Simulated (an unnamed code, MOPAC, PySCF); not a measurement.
Reaction (SMILES): CS (CH4S) [methanethiol] → [CH3] (CH3) + [SH] (HS) (the C-S bond breaks)

Wanted: bond dissociation energy (enthalpy at 298 K), in kcal/mol. Terms: open shells spin-unrestricted; spin-orbit terms left out; non-relativistic; no dispersion term unless named; six Cartesian d functions in 6-31G* and its kin unless marked 5d. First-principles rows: single points at B3LYP-D3(BJ) geometries (unnamed code), with unscaled harmonic terms from B3LYP/6-31G* at its own minima. Semi-empirical rows: MOPAC heats of formation at their own minima for 298 K.

```
species      coefficient  E at M06-2X/6-31G* (5d) (PySCF), Eh  E at PBE0/def2-TZVPD (unnamed code), Eh  H(298 K) - E, kcal/mol  heat of formation at AM1 (MOPAC), kcal/mol
-----------  -----------  -----------------------------------  ---------------------------------  ----------------------  ------------------------------------------
CS (CH4S)             -1                           -438.62421                         -438.53693                   31.95                                       -4.36
[CH3] (CH3)           +1                            -39.80371                          -39.79919                   21.26                                       29.94
[SH] (HS)             +1                           -398.69110                         -398.61332                    5.89                                       39.44
```

Measured values: Active Thermochemical Tables 1.112 (ions: stationary electron), as tabulated in the package chemicals; G2/97 table in ASE (Curtiss et al.); they hold spin-orbit and core effects, anharmonicity.  Value to compare with, the measured value: 74.7 kcal/mol. 1 Eh = 627.5095 kcal/mol.

Task: Compute it at each level from the table, and compare with the measured value.

Result: 
- M06-2X/6-31G* (5d): the sum of coefficient times E is 0.12940 Eh, or 81.20 kcal/mol; the thermal terms add -4.80. Result: 76.4 kcal/mol. Its error against the measured value is 1.7 kcal/mol.
- PBE0/def2-TZVPD: the sum of coefficient times E is 0.12442 Eh, or 78.07 kcal/mol; the thermal terms add -4.80. Result: 73.3 kcal/mol. Its error against the measured value is -1.4 kcal/mol.
- AM1: the sum of coefficient times heat of formation is 73.74 kcal/mol; it needs no thermal term. Its error against the measured value is -1.0 kcal/mol.
